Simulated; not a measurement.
**Data sheet: BeTe (DFT)**

BeTe:
```
BeTe
1.0
    0.00000     2.83182     2.83182
    2.83182     0.00000     2.83182
    2.83182     2.83182     0.00000
Be Te
1 1
Direct
  0.50000   0.50000   0.50000
  0.25000   0.25000   0.25000
```

Space group F-43m (No. 216), zinc blende; conventional cell a = 5.664 Å, b = 5.664 Å, c = 5.664 Å, α = 90.00°, β = 90.00°, γ = 90.00°.

Method: PBE (plane waves, PAW). Geometry: relaxed at this level of theory. Other levels are named where they apply.

### Cell and energy

```json
{
 "volume_per_atom": "22.71 Å³",
 "density": "4.99 g/cm³",
 "Formation energy from the elements (no fitted shifts)": "-0.36 eV/atom"
}
```

### Electronic structure

```json
{
 "band_gap": "2.03 eV (indirect)",
 "valence_band_maximum": "at Γ",
 "conduction_band_minimum": "at X (3 equivalent valleys)",
 "smallest_direct_gap_on_the_standard_path": "3.64 eV",
 "electron_effective_mass": "0.26, 0.26, 1.9 mₑ (principal values)",
 "Electron effective mass with spin–orbit coupling": "0.26, 0.26, 1.9 mₑ (principal values)",
 "Hole effective mass, band 1 of 3 at the edge": "0.35 along [100], 2.6 along [110], 0.84 along [111] (mₑ)",
 "Hole effective mass, band 2 of 3 at the edge": "0.35 along [100], 0.35 along [110], 0.84 along [111] (mₑ)",
 "Hole effective mass, band 3 of 3 at the edge": "0.20 along [100], 0.13 along [110], 0.12 along [111] (mₑ)",
 "Hole effective mass with spin–orbit coupling, band 1 of 2 at the edge": "0.32 along [100], 0.62 along [110], 0.77 along [111] (mₑ)",
 "Hole effective mass with spin–orbit coupling, band 2 of 2 at the edge": "0.21 along [100], 0.16 along [110], 0.15 along [111] (mₑ)",
 "HSE06 gap on the PBE cell": "2.70 eV",
 "Gap with spin–orbit coupling": "1.74 eV"
}
```

### Mechanics

```json
{
 "Bulk modulus (Birch–Murnaghan fit)": "56.4 GPa",
 "Pressure derivative B′": "4.0",
 "Elastic constants (relaxed ions, GPa)": "C11 = 96.6, C12 = 36.5, C44 = 49.4",
 "mechanical_stability": "stable (all eigenvalues of C positive)",
 "hill_bulk_and_shear_moduli": "56.5 and 40.5 GPa",
 "Young's modulus": "98.0 GPa",
 "Poisson's ratio": "0.21",
 "debye_temperature_from_the_elastic_constants": "331 K",
 "Piezoelectric stress constants (proper, relaxed ions, C/m²)": "e14 = e25 = e36 = 0.23"
}
```

### Dielectric response

```json
{
 "Electronic dielectric constant ε∞ (DFPT)": "7.41",
 "Static dielectric constant ε0 (ions relaxed, cell fixed)": "8.57",
 "Born charges (a third of the trace)": "Be +1.36, Te -1.36 e",
 "Largest static χ(2) component": "13 pm/V"
}
```

### Phonons

```json
{
 "Highest zone-centre frequency (without LO–TO term)": "454 cm^-1",
 "zone_centre_stability": "no imaginary mode at Γ"
}
```

### Charges

```json
{
  "bader_charges": "Be +1.47, Te -1.47 e"
}
```

Measured values beside these (the calculation is for a static lattice, so differences also hold thermal and zero-point effects unless the basis says static lattice):

| quantity | measured | PBE | basis and source |
|---|---|---|---|
| gap (eV) | 2.80 | 2.03 (1.74 with spin–orbit coupling); HSE06 2.70 | temperature not stated; as given in arXiv:1807.05623 |
| a (Å) | 5.626 | 5.664 | temperature not stated; as given in Fabio Bernardini, Maria Peressi, Vincenzo Fiorentini, Physical review. B, Condensed matter (2000), arXiv:cond-mat/0007180 |
| B₀ (GPa) | 67.0 | 56.4 | room temperature; as given in arXiv:2303.01780 |

The cell was relaxed with PBE under the symmetry of its start. The volume moved by 30 % from the start of the relaxation. Signs of piezoelectric constants follow the polarity of the cell as given. The references are the lowest solids computed at this level, not always the standard phases. Scalar-relativistic: spin–orbit coupling is off unless named, which matters more the heavier the elements.

Potentials: the later of the program's two PAW sets.
